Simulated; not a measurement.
In PBE (plane waves, PAW), Li$_{2}$Se in the anti-fluorite structure (Fm-3m) relaxes to a = 6.006 Å. Li has 4 nearest neighbours from 2.60 Å (tetrahedral); Se has 8 nearest neighbours from 2.60 Å (cubic). Its formation energy from the elements is -1269 meV/atom, with no fitted shifts.

The Kohn–Sham gap is 2.98 eV (indirect). The valence maximum lies at Γ and the conduction minimum at X (3 equivalent valleys).

Measured, for comparison: a (Å) 6.002 [temperature not stated; as given in Syrotyuk, Shved, Condensed Matter Physics (2015), arXiv:1510.06546] against 6.006; ΔH_f (eV/atom) -1.45 [room temperature; 298 K; as given in Yubo Zhang, Daniil A. Kitchaev, Julia Yang et al., npj Computational Materials (2018), doi:10.1038/s41524-018-0065-z] against -1.27. The calculation is for a static lattice.

The cell was relaxed with PBE under the symmetry of its start. The references are the lowest solids computed at this level, not always the standard phases. Spin–orbit coupling is left out wherever it is not named.

Potentials: the later of the program's two PAW sets.
